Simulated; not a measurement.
# H2O (singlet): trial inputs and their diagnosis at distance O1–H2 = 1.181 Å

2 inputs are run for H2O (singlet) as typed; the log has to tell whether the result can be used and what must change.

Computed with an electronic-structure code, Gaussian basis. Level: the settings change from run to run.

**1. The system**

The geometry derives from a PBE0/def2-TZVP stationary point (not a proven minimum). One bond is set to the value named and the two fragments are kept rigid.

3 atoms, charge 0, spin multiplicity 1.

Atoms are counted from 1 here; the program's logs count them from 0.

Bond lengths: O1–H2 1.181 Å, O1–H3 0.960 Å. Angles: H2–O1–H3 105.1°.

As a file:

| atom | x (Å) | y (Å) | z (Å) |
| --- | --- | --- | --- |
| O1 | 0.0000 | -0.0729 | 0.0098 |
| H2 | 0.0000 | 0.6456 | -0.9275 |
| H3 | 0.0000 | 0.5109 | 0.7714 |

**2. Try 1**

in.yaml reads:

```yaml
crystal:
  periodic: [false, false, false]
  atoms:
    - {symbol: O, position_ang: [0.000000, -0.072856, 0.009834]}
    - {symbol: H, position_ang: [0.000000, 0.645603, -0.927490]}
    - {symbol: H, position_ang: [0.000000, 0.510872, 0.771384]}
basis:
  gaussian: {orbitals: aug-cc-pVTZ, point_charges: [{charge: -0.50, position_ang: [3.242, -0.211, -0.827]}]}
magnetization: {spin_polarized: false}
correlation: {method: ccsdtq, electrons: all}
```

Command:

```bash
dft run in.yaml --threads 1 --pin off --events-out ev --progress --plain --max-ram 2393MiB
```

Output:

```text
Functional definition: HF
  name "HF"
  cite "Fock, Z. Phys. 61, 126 (1930) doi:10.1007/BF01340294"
  parent pbe
  exchange = exact_x
  correlation = 0
1094 factors; integrals over basis functions are off by at most 1.3e-7 eV
mean field evaluation 1: about -2066.4716 eV, gradient 3.4e1 eV
mean field evaluation 2: about -2066.4715 eV, gradient 3.4e1 eV
mean field evaluation 4: about -2068.5555 eV, gradient 1.7e0 eV
mean field evaluation 8: about -2068.5709 eV, gradient 1.9e-4 eV
mean field evaluation 16: about -2068.5692 eV, gradient 5.2e-1 eV
mean field -2068.57088083 eV, -76.0185777429 hartree, gradient 2.2e-6 eV, S^2 0.000000; 0 other end points of the search recorded, 0 dependent functions left out
reference -2068.57088083 eV, -76.0185777429 hartree; 5, 5 occupied and 87, 87 virtual orbitals, 1094 factors
second order -7.94264370 eV of doubles, -0.00000000 eV of singles
Error: with its amplitudes the run needs 106.66 GiB of memory by its plan, which may be too low or too high, and 2.33 GiB are given
refused for memory
```

It took 0.9 s on 1 thread of Intel Xeon Platinum 8488C, shared host.

Diagnosis: The run was refused for memory. The method is too large for the memory allowed. To mend it, freeze cores, shrink the basis or take a lower level.

**3. Try 2**

in.yaml reads:

```yaml
crystal:
  periodic: [false, false, false]
  atoms:
    - {symbol: O, position_ang: [0.000000, -0.072856, 0.009834]}
    - {symbol: H, position_ang: [0.000000, 0.645603, -0.927490]}
    - {symbol: H, position_ang: [0.000000, 0.510872, 0.771384]}
basis:
  gaussian: {orbitals: aug-cc-pVDZ}
correlation: {active_space: {ras: {orbitals: [4, 0, 36], electrons: 9, max_holes: 2, max_particles: 2}, fixed_orbitals: true}}
scf: {lower_state_search: off}
```

Launched as before.

Output:

```text
Functional definition: HF
  name "HF"
  cite "Fock, Z. Phys. 61, 126 (1930) doi:10.1007/BF01340294"
  parent pbe
  exchange = exact_x
  correlation = 0
these checks for a lower state are left out or cut short: stability, starts, cluster_reference, orbital_swaps, neighbouring_geometries, increment
385 factors; integrals over basis functions are off by at most 9.9e-4 eV
mean field evaluation 1: about -2066.0558 eV, gradient 3.3e1 eV
mean field evaluation 2: about -2066.0553 eV, gradient 3.3e1 eV
mean field evaluation 4: about -2068.1374 eV, gradient 1.7e0 eV
mean field evaluation 8: about -2068.1522 eV, gradient 1.6e-4 eV
mean field -2068.15215769 eV, -76.0031899512 hartree, gradient 7.6e-7 eV, S^2 0.000000; 0 other end points of the search recorded, 0 dependent functions left out
reference -2068.15215769 eV, -76.0031899512 hartree; 5, 5 occupied and 36, 36 virtual orbitals, 385 factors
Error: 9 electrons in 40 orbitals form no window around the highest filled level of the reference
```

It took 0.15 s on 1 thread of Intel Xeon Platinum 8488C, shared host.

Diagnosis: The run stopped with an error. The electron count of the restricted space is wrong. Cure: count the correlated electrons again.

**4. How the runs ended**

| try | level | ended | cause | time |
| --- | --- | --- | --- | --- |
| 1 | CCSDTQ on RHF/aug-cc-pVTZ | out of memory | the method is too large for the memory allowed | 0.9 s |
| 2 | CISD/aug-cc-pVDZ | stopped by an error | the electron count of the restricted space is wrong | 0.15 s |

1 out of memory, 1 stopped by an error.
